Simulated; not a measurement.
# B₂SiH (sextet): correlated methods under varied settings

What do other methods and options give for B₂SiH (sextet) at this geometry, and how long do they take?

Computed with an electronic-structure code, Gaussian basis. Level: the settings change from run to run.

19 further runs of the same task are left out: 5 that didn't finish, 14 set aside as unsound or not needed. Runs told in other sessions of the task aren't counted.

### 1 The geometry

The geometry is a PBE0/def2-TZVP stationary point (not a proven minimum) of the parent state, kept for this charge and spin.

4 atoms, charge 0, spin multiplicity 6.

Atoms are counted from 1 here; the program's logs count them from 0.

Bond lengths: B1–Si2 1.995 Å, B1–B3 1.731 Å, Si2–B3 1.946 Å, B3–H4 1.188 Å. Angles: Si2–B1–B3 62.5°, B1–Si2–B3 52.1°, B1–B3–Si2 65.4°, B1–B3–H4 134.1°, Si2–B3–H4 160.5°.

### 2 MP2 on UHF/cc-pVDZ

in.yaml

```yaml
crystal:
  periodic: [false, false, false]
  atoms:
    - {symbol: B, position_ang: [0.000000, -1.102278, -0.760213]}
    - {symbol: Si, position_ang: [0.000000, 0.151019, 0.792273]}
    - {symbol: B, position_ang: [0.000000, 0.594686, -1.102049]}
    - {symbol: H, position_ang: [0.000000, 1.236325, -2.101784]}
basis:
  gaussian: {orbitals: cc-pVDZ}
magnetization: {spin_polarized: true, initial_magnetization: 5}
correlation: {method: mp2, electrons: outside_noble_gas}
output: {forces: true}
```

On the command line:

```sh
> dft run in.yaml --threads 1 --pin off --events-out ev --progress --plain --max-ram 2393MiB
```

Output:

```text
Functional definition: HF
  name "HF"
  cite "Fock, Z. Phys. 61, 126 (1930) doi:10.1007/BF01340294"
  parent pbe
  exchange = exact_x
  correlation = 0
493 factors; integrals over basis functions are off by at most 9.0e-4 eV
mean field evaluation 1: about -9211.6552 eV, gradient 9.7e0 eV
mean field evaluation 2: about -9211.8155 eV, gradient 9.8e0 eV
mean field evaluation 4: about -9213.4941 eV, gradient 2.2e0 eV
mean field evaluation 8: about -9213.7171 eV, gradient 5.3e-1 eV
mean field evaluation 16: about -9213.7838 eV, gradient 5.5e-3 eV
mean field evaluation 32: about -9211.7771 eV, gradient 8.2e0 eV
mean field evaluation 64: about -9212.7092 eV, gradient 2.6e0 eV
mean field evaluation 96: about -9213.7836 eV, gradient 3.3e-2 eV
mean field -9213.78381482 eV, -338.6003098676 hartree, gradient 7.0e-6 eV, S^2 8.768850; 8 other end points of the search recorded, 0 dependent functions left out
7 core orbitals not correlated: weight in the atoms' cores, before any rotation towards them, 1.000 or more for the frozen orbitals, at most 0.000 for the correlated occupied ones
reference -9213.78381482 eV, -338.6003098676 hartree; 8, 3 occupied and 36, 41 virtual orbitals, 493 factors
second order -4.69705515 eV of doubles, -0.00000000 eV of singles
the calculation of the forces begins
Total energy: -9218.48086997 eV, -338.7729234607 hartree
Atom 0 at     0.000000    -1.102278    -0.760213 Å, force     0.000000     0.043614    -3.797903 eV/Å
Atom 1 at     0.000000     0.151019     0.792273 Å, force     0.000000     2.597664     4.667581 eV/Å
Atom 2 at     0.000000     0.594686    -1.102049 Å, force    -0.000000    -3.098827    -1.032139 eV/Å
Atom 3 at     0.000000     1.236325    -2.101784 Å, force    -0.000000     0.457548     0.162461 eV/Å
Dipole moment:    -0.000000    -0.006820     0.110729 e Å
```

Wall time 1.6 s (1 thread of Arm Neoverse V2, shared host).

From the report: ⟨S²⟩ of the determinant 8.769 (pure sextet: 8.75).

### 3 CASSCF(11,8)/6-31G

Edit in.yaml of step 2 so:

```diff
@@ -8,5 +8,5 @@
 basis:
-  gaussian: {orbitals: cc-pVDZ}
-magnetization: {spin_polarized: true, initial_magnetization: 5}
-correlation: {method: mp2, electrons: outside_noble_gas}
-output: {forces: true}
+  gaussian: {orbitals: 6-31G}
+magnetization: {spin_polarized: false, initial_magnetization: 5}
+correlation: {active_space: {window: {electrons: 11, orbitals: 8}}}
+scf: {lower_state_search: light}
```

Launched as before.

Output:

```text
Functional definition: HF
  name "HF"
  cite "Fock, Z. Phys. 61, 126 (1930) doi:10.1007/BF01340294"
  parent pbe
  exchange = exact_x
  correlation = 0
424 factors; integrals over basis functions are off by at most 2.5e-4 eV
mean field evaluation 1: about -9209.6178 eV, gradient 1.0e1 eV
mean field evaluation 2: about -9209.7361 eV, gradient 1.1e1 eV
mean field evaluation 4: about -9211.5329 eV, gradient 2.5e0 eV
mean field evaluation 8: about -9211.7459 eV, gradient 8.5e-1 eV
mean field evaluation 16: about -9211.8434 eV, gradient 1.8e-6 eV
mean field evaluation 32: about -9211.8432 eV, gradient 1.3e-1 eV
mean field -9211.84341201 eV, -338.5290013798 hartree, gradient 3.4e-6 eV, S^2 8.750000; 6 other end points of the search recorded, 0 dependent functions left out
reference -9211.84341201 eV, -338.5290013798 hartree; 15, 10 occupied and 18, 23 virtual orbitals, 424 factors
state -9211.88884221 eV, -338.5306709085 hartree
Total energy: -9211.88884221 eV, -338.5306709085 hartree
```

It took 0.58 s on 1 thread of Arm Neoverse V2, shared host.

From the report: 56 determinants; active occupations 2.00, 2.00, 2.00, 1.00, 1.00, 1.00, 1.00, 1.00.

### 4 CCSD(T)/cc-pVDZ

Edit in.yaml of step 3 so:

```diff
@@ -8,5 +8,5 @@
 basis:
-  gaussian: {orbitals: 6-31G}
+  gaussian: {orbitals: cc-pVDZ}
 magnetization: {spin_polarized: false, initial_magnetization: 5}
-correlation: {active_space: {window: {electrons: 11, orbitals: 8}}}
-scf: {lower_state_search: light}
+hamiltonian: {xc: {name: B3LYP}}
+correlation: {method: ccsd_t, electrons: outside_noble_gas}
```

Same command.

Output, shortened:

```text
Functional definition: B3LYP
  name "B3LYP"
  cite "Stephens, Devlin, Chabalowski & Frisch, J. Phys. Chem. 98, 11623 (1994) doi:10.1021/j100096a001"
  cite "Becke, Phys. Rev. A 38, 3098 (1988) doi:10.1103/PhysRevA.38.3098"
  cite "Lee, Yang & Parr, Phys. Rev. B 37, 785 (1988) doi:10.1103/PhysRevB.37.785"
  cite "Vosko, Wilk & Nusair, Can. J. Phys. 58, 1200 (1980) doi:10.1139/p80-159"
[...]
493 factors; integrals over basis functions are off by at most 9.0e-4 eV
[...]
mean field -9237.37098747 eV, -339.4671224745 hartree, gradient 1.8e-6 eV, S^2 8.750000; 3 other end points of the search recorded, 0 dependent functions left out
[...]
7 core orbitals not correlated: weight in the atoms' cores, before any rotation towards them, 1.000 or more for the frozen orbitals, at most 0.000 for the correlated occupied ones
reference -9213.25634445 eV, -338.5809256893 hartree; 8, 3 occupied and 36, 41 virtual orbitals, 493 factors
second order -5.21154146 eV of doubles, -0.25274804 eV of singles
cycle   1  -5.93539287 eV  change   -4.7e-1 eV  update   7.1e-2
[...]
cycle  16  -6.18134261 eV  change   -1.6e-7 eV  update   5.6e-6
perturbative correction -0.28361313 eV, -0.0104225902 hartree
Total energy: -9219.72130020 eV, -338.8185084307 hartree
```

Run time: 4.3 s. Hardware: 1 thread of Arm Neoverse V2, shared host.

From the report: correlation -6.4650 eV; T1 0.023; largest double amplitude 0.05. The orbitals are Kohn-Sham ones, so correlation energy and T1 don't compare with those on Hartree-Fock orbitals.

### 5 HF (ROHF)/def2-SVP

Edit in.yaml of step 4 so:

```diff
@@ -8,5 +8,5 @@
 basis:
-  gaussian: {orbitals: cc-pVDZ}
+  gaussian: {orbitals: def2-SVP}
 magnetization: {spin_polarized: false, initial_magnetization: 5}
-hamiltonian: {xc: {name: B3LYP}}
-correlation: {method: ccsd_t, electrons: outside_noble_gas}
+hamiltonian: {xc: hf}
+output: {forces: true, orbitals: {seedname: orbitals}}
```

Launched as before.

Output, shortened:

```text
Functional definition: HF
  name "HF"
  cite "Fock, Z. Phys. 61, 126 (1930) doi:10.1007/BF01340294"
  parent pbe
[...]
508 factors; integrals over basis functions are off by at most 1.3e-3 eV
[...]
mean field -9209.90574725 eV, -338.4577935131 hartree, gradient 4.4e-7 eV, S^2 8.750000; 2 other end points of the search recorded, 0 dependent functions left out
[...]
reference -9209.90574725 eV, -338.4577935131 hartree; 15, 10 occupied and 36, 41 virtual orbitals, 508 factors
Total energy: -9209.90574725 eV, -338.4577935131 hartree
Atom 0 at     0.000000    -1.102278    -0.760213 Å, force     0.000000     0.148425    -3.468900 eV/Å
Atom 1 at     0.000000     0.151019     0.792273 Å, force    -0.000000     2.434157     4.277377 eV/Å
Atom 2 at     0.000000     0.594686    -1.102049 Å, force     0.000000    -2.994962    -1.214739 eV/Å
Atom 3 at     0.000000     1.236325    -2.101784 Å, force     0.000000     0.412380     0.406262 eV/Å
Dipole moment:    -0.000000     0.150233     0.027720 e Å
```

Wall time 1.3 s (1 thread of Arm Neoverse V2, shared host).

### 6 CCSD on ROHF/cc-pVDZ

Edit in.yaml of step 5 so:

```diff
@@ -8,5 +8,7 @@
 basis:
-  gaussian: {orbitals: def2-SVP}
+  gaussian: {orbitals: cc-pVDZ}
 magnetization: {spin_polarized: false, initial_magnetization: 5}
-hamiltonian: {xc: hf}
-output: {forces: true, orbitals: {seedname: orbitals}}
+hamiltonian: {pseudopotentials: {relativity: none}}
+correlation: {method: ccsd, electrons: valence}
+accuracy: high
+scf: {omitted_lower_state_checks: [cluster_reference]}
```

The command is unchanged.

Output, shortened:

```text
Functional definition: HF
  name "HF"
  cite "Fock, Z. Phys. 61, 126 (1930) doi:10.1007/BF01340294"
  parent pbe
[...]
1119 factors; integrals over basis functions are off by at most 3.6e-9 eV
[...]
mean field -9213.65598460 eV, -338.5956121939 hartree, gradient 2.9e-8 eV, S^2 8.750000; 8 other end points of the search recorded, 0 dependent functions left out
7 core orbitals not correlated: weight in the atoms' cores, before any rotation towards them, 1.000 or more for the frozen orbitals, at most 0.000 for the correlated occupied ones
reference -9213.65598460 eV, -338.5956121939 hartree; 8, 3 occupied and 36, 41 virtual orbitals, 1119 factors
second order -4.82604183 eV of doubles, -0.07204513 eV of singles
cycle   1  -5.53378365 eV  change   -6.3e-1 eV  update   8.1e-2
[...]
cycle  34  -5.87403122 eV  change   7.4e-11 eV  update  6.9e-10
Total energy: -9219.53001582 eV, -338.8114788596 hartree
Checks for a lower state left out: cluster_reference
```

Run time: 4.1 s. Hardware: 1 thread of Arm Neoverse V2, shared host.

From the report: correlation -5.8740 eV; T1 0.041; largest double amplitude 0.05.

### 7 BCCD(T) on UHF/6-31G

in.yaml

```yaml
crystal:
  periodic: [false, false, false]
  atoms:
    - {symbol: B, position_ang: [0.000000, -1.102278, -0.760213]}
    - {symbol: Si, position_ang: [0.000000, 0.151019, 0.792273]}
    - {symbol: B, position_ang: [0.000000, 0.594686, -1.102049]}
    - {symbol: H, position_ang: [0.000000, 1.236325, -2.101784]}
basis:
  gaussian: {orbitals: 6-31G}
magnetization: {spin_polarized: true, initial_magnetization: 5}
correlation: {method: bccd_t, electrons: valence}
scf: {lower_state_search: light}
```

The command is unchanged.

Output, shortened:

```text
Functional definition: HF
  name "HF"
  cite "Fock, Z. Phys. 61, 126 (1930) doi:10.1007/BF01340294"
  parent pbe
[...]
424 factors; integrals over basis functions are off by at most 2.5e-4 eV
[...]
mean field -9211.92324999 eV, -338.5319353714 hartree, gradient 2.8e-6 eV, S^2 8.760418; 15 other end points of the search recorded, 0 dependent functions left out
determinant -9211.92324999 eV, -338.5319353714 hartree, with singles and doubles -9215.48640997 eV, -338.6628790852 hartree
determinant -9210.77087592 eV, -338.4895864054 hartree, with singles and doubles -9214.37631883 eV, -338.6220839884 hartree
determinant -9210.65003853 eV, -338.4851457130 hartree, with singles and doubles -9214.07300897 eV, -338.6109375565 hartree
determinant -9209.84109299 eV, -338.4554175127 hartree, with singles and doubles -9213.25242644 eV, -338.5807817050 hartree
determinant -9209.24231735 eV, -338.4334129140 hartree, with singles and doubles -9212.78314315 eV, -338.5635358622 hartree
determinant -9208.77038775 eV, -338.4160698210 hartree, with singles and doubles -9212.12878675 eV, -338.5394887079 hartree
determinant -9208.64720720 eV, -338.4115430194 hartree, with singles and doubles -9211.89057805 eV, -338.5307346997 hartree
determinant -9208.64329423 eV, -338.4113992202 hartree, with singles and doubles -9211.96081354 eV, -338.5333158064 hartree
7 core orbitals not correlated: weight in the atoms' cores, before any rotation towards them, 1.000 or more for the frozen orbitals, at most 0.000 for the correlated occupied ones
reference -9211.92324999 eV, -338.5319353714 hartree; 8, 3 occupied and 18, 23 virtual orbitals, 424 factors
second order -2.70224473 eV of doubles, -0.00000000 eV of singles
cycle   1  -3.56389105 eV  change   -7.3e-4 eV  update   1.6e-2
[...]
cycle  14  -3.56023997 eV  change   -2.2e-6 eV  update   6.6e-6
perturbative correction -0.14353950 eV, -0.0052749792 hartree
Total energy: -9215.62702946 eV, -338.6680467562 hartree
```

Wall time 2.5 s (1 thread of Arm Neoverse V2, shared host).

From the report: ⟨S²⟩ of the determinant 8.760 (pure sextet: 8.75); correlation -3.7038 eV; largest double amplitude 0.08.

### 8 CISD/def2-SVP

in.yaml

```yaml
crystal:
  periodic: [false, false, false]
  atoms:
    - {symbol: B, position_ang: [0.000000, -1.102278, -0.760213]}
    - {symbol: Si, position_ang: [0.000000, 0.151019, 0.792273]}
    - {symbol: B, position_ang: [0.000000, 0.594686, -1.102049]}
    - {symbol: H, position_ang: [0.000000, 1.236325, -2.101784]}
basis:
  gaussian: {orbitals: def2-SVP, point_charges: [{charge: 1.00, position_ang: [4.667, 0.068, -0.617]}]}
magnetization: {spin_polarized: false, initial_magnetization: 5}
correlation: {active_space: {ras: {orbitals: [3, 5, 36], electrons: 11, max_holes: 2, max_particles: 2}, fixed_orbitals: true}}
```

Same command.

Output:

```text
Functional definition: HF
  name "HF"
  cite "Fock, Z. Phys. 61, 126 (1930) doi:10.1007/BF01340294"
  parent pbe
  exchange = exact_x
  correlation = 0
508 factors; integrals over basis functions are off by at most 1.3e-3 eV
mean field evaluation 1: about -9207.8488 eV, gradient 1.1e1 eV
mean field evaluation 2: about -9207.8883 eV, gradient 1.1e1 eV
mean field evaluation 4: about -9209.6956 eV, gradient 2.0e0 eV
mean field evaluation 8: about -9209.8587 eV, gradient 8.3e-1 eV
mean field evaluation 16: about -9209.9628 eV, gradient 8.4e-3 eV
mean field evaluation 32: about -9209.9625 eV, gradient 6.7e-2 eV
mean field evaluation 64: about -9209.7114 eV, gradient 1.7e0 eV
mean field evaluation 96: about -9209.9627 eV, gradient 2.5e-2 eV
mean field -9209.96281155 eV, -338.4598905873 hartree, gradient 7.4e-6 eV, S^2 8.750000; 8 other end points of the search recorded, 0 dependent functions left out
reference -9209.96281155 eV, -338.4598905873 hartree; 15, 10 occupied and 36, 41 virtual orbitals, 508 factors
state -9215.43343564 eV, -338.6609323148 hartree
Total energy: -9215.43343564 eV, -338.6609323148 hartree
```

Run time: 16 s. Hardware: 1 thread of Arm Neoverse V2, shared host.

From the report: 583,786 determinants.

### 9 BCCD on UHF/cc-pVDZ

in.yaml

```yaml
crystal:
  periodic: [false, false, false]
  atoms:
    - {symbol: B, position_ang: [0.000000, -1.102278, -0.760213]}
    - {symbol: Si, position_ang: [0.000000, 0.151019, 0.792273]}
    - {symbol: B, position_ang: [0.000000, 0.594686, -1.102049]}
    - {symbol: H, position_ang: [0.000000, 1.236325, -2.101784]}
basis:
  gaussian: {orbitals: cc-pVDZ}
magnetization: {spin_polarized: true, initial_magnetization: 5}
correlation: {method: bccd, electrons: outside_noble_gas}
scf: {lower_state_search: full}
```

Same command.

Output, shortened:

```text
Functional definition: HF
  name "HF"
  cite "Fock, Z. Phys. 61, 126 (1930) doi:10.1007/BF01340294"
  parent pbe
[...]
493 factors; integrals over basis functions are off by at most 9.0e-4 eV
[...]
mean field -9213.78381482 eV, -338.6003098676 hartree, gradient 7.0e-6 eV, S^2 8.768850; 16 other end points of the search recorded, 0 dependent functions left out
determinant -9213.78381482 eV, -338.6003098676 hartree, with singles and doubles -9219.53064121 eV, -338.8115018422 hartree
determinant -9212.94269928 eV, -338.5693994416 hartree, with singles and doubles -9218.66670371 eV, -338.7797527248 hartree
determinant -9212.66362392 eV, -338.5591436114 hartree, with singles and doubles -9218.14992608 eV, -338.7607614970 hartree
determinant -9211.83216280 eV, -338.5285879788 hartree, with singles and doubles -9217.27354686 eV, -338.7285551545 hartree
determinant -9211.39965509 eV, -338.5126936138 hartree, with singles and doubles -9217.05056509 eV, -338.7203607260 hartree
7 core orbitals not correlated: weight in the atoms' cores, before any rotation towards them, 1.000 or more for the frozen orbitals, at most 0.000 for the correlated occupied ones
reference -9213.78381482 eV, -338.6003098676 hartree; 8, 3 occupied and 36, 41 virtual orbitals, 493 factors
second order -4.69705515 eV of doubles, -0.00000000 eV of singles
cycle   1  -5.73971802 eV  change    7.1e-3 eV  update   1.2e-2
[...]
cycle  16  -5.73765902 eV  change    2.1e-6 eV  update   5.8e-6
Total energy: -9219.52147384 eV, -338.8111649474 hartree
```

Run time: 7.5 s. Hardware: 1 thread of Arm Neoverse V2, shared host.

From the report: ⟨S²⟩ of the determinant 8.769 (pure sextet: 8.75); correlation -5.7377 eV; largest double amplitude 0.05.

### 10 BCCD on UHF/cc-pVDZ

Edit in.yaml of step 9 so:

```diff
@@ -11,2 +11,2 @@
 correlation: {method: bccd, electrons: outside_noble_gas}
-scf: {lower_state_search: full}
+output: {forces: true}
```

The command is unchanged.

Output, shortened:

```text
Functional definition: HF
  name "HF"
  cite "Fock, Z. Phys. 61, 126 (1930) doi:10.1007/BF01340294"
  parent pbe
[...]
493 factors; integrals over basis functions are off by at most 9.0e-4 eV
[...]
mean field -9213.78381482 eV, -338.6003098676 hartree, gradient 7.0e-6 eV, S^2 8.768850; 12 other end points of the search recorded, 0 dependent functions left out
determinant -9213.78381482 eV, -338.6003098676 hartree, with singles and doubles -9219.53064121 eV, -338.8115018422 hartree
determinant -9212.94269928 eV, -338.5693994416 hartree, with singles and doubles -9218.66670371 eV, -338.7797527248 hartree
determinant -9212.66362392 eV, -338.5591436114 hartree, with singles and doubles -9218.14992608 eV, -338.7607614970 hartree
determinant -9211.83216280 eV, -338.5285879788 hartree, with singles and doubles -9217.27354686 eV, -338.7285551545 hartree
determinant -9211.39965504 eV, -338.5126936119 hartree, with singles and doubles -9217.05056292 eV, -338.7203606459 hartree
7 core orbitals not correlated: weight in the atoms' cores, before any rotation towards them, 1.000 or more for the frozen orbitals, at most 0.000 for the correlated occupied ones
reference -9213.78381482 eV, -338.6003098676 hartree; 8, 3 occupied and 36, 41 virtual orbitals, 493 factors
second order -4.69705515 eV of doubles, -0.00000000 eV of singles
cycle   1  -5.73971805 eV  change    7.1e-3 eV  update   1.2e-2
[...]
cycle  22  -5.73765972 eV  change   -8.2e-8 eV  update   2.0e-7
[...]
Total energy: -9219.52147453 eV, -338.8111649730 hartree
Atom 0 at     0.000000    -1.102278    -0.760213 Å, force    -0.000000    -0.305585    -3.603478 eV/Å
Atom 1 at     0.000000     0.151019     0.792273 Å, force    -0.000000     2.401671     4.952999 eV/Å
Atom 2 at     0.000000     0.594686    -1.102049 Å, force    -0.000000    -2.569594    -1.433999 eV/Å
Atom 3 at     0.000000     1.236325    -2.101784 Å, force    -0.000000     0.473508     0.084478 eV/Å
Dipole moment:     0.000000     0.050476     0.037818 e Å
```

Wall time 11 s (1 thread of Arm Neoverse V2, shared host).

From the report: ⟨S²⟩ of the determinant 8.769 (pure sextet: 8.75); correlation -5.7377 eV; largest double amplitude 0.05.

### 11 The runs in one table

Where basis and cores are those of an earlier UCCSDT(Q)/cc-pVDZ run (-9219.8694 eV), and the records show the same count of frozen orbitals and kind of state, the miss against it is given; a blank cell means that this couldn't be shown.

```
                                level         correlated  functions  energy (eV)  from UCCSDT(Q) (meV)    time
                   MP2 on UHF/cc-pVDZ  outside noble gas         51   -9218.4809                1388.5   1.6 s
                   CASSCF(11,8)/6-31G                            33   -9211.8888                        0.58 s
  CCSD(T)/cc-pVDZ (on B3LYP orbitals)  outside noble gas         51   -9219.7213                 148.1   4.3 s
                   HF (ROHF)/def2-SVP                            51   -9209.9057                         1.3 s
                 CCSD on ROHF/cc-pVDZ            valence         51   -9219.5300                         4.1 s
                 BCCD(T) on UHF/6-31G            valence         33   -9215.6270                         2.5 s
CISD/def2-SVP (beside a point charge)            valence         51   -9215.4334                          16 s
                  BCCD on UHF/cc-pVDZ  outside noble gas         51   -9219.5215                 347.9   7.5 s
                  BCCD on UHF/cc-pVDZ  outside noble gas         51   -9219.5215                 347.9    11 s
```

### 12 Summary of results

| quantity | value |
| --- | --- |
| runs | 9 |
| quickest | CASSCF(11,8)/6-31G, 0.58 s |
| slowest | CISD/def2-SVP (beside a point charge), 16 s |

**Reading.** Total energies in different bases, with other cores or another treatment of relativity can't be set against each other. CISD/def2-SVP (beside a point charge) took 27 times as long as CASSCF(11,8)/6-31G; the jobs differ in more than the method. Among the correlated runs with a miss given, it spans +148 to +1389 meV. Cores frozen from Kohn-Sham orbitals shift the total energy.
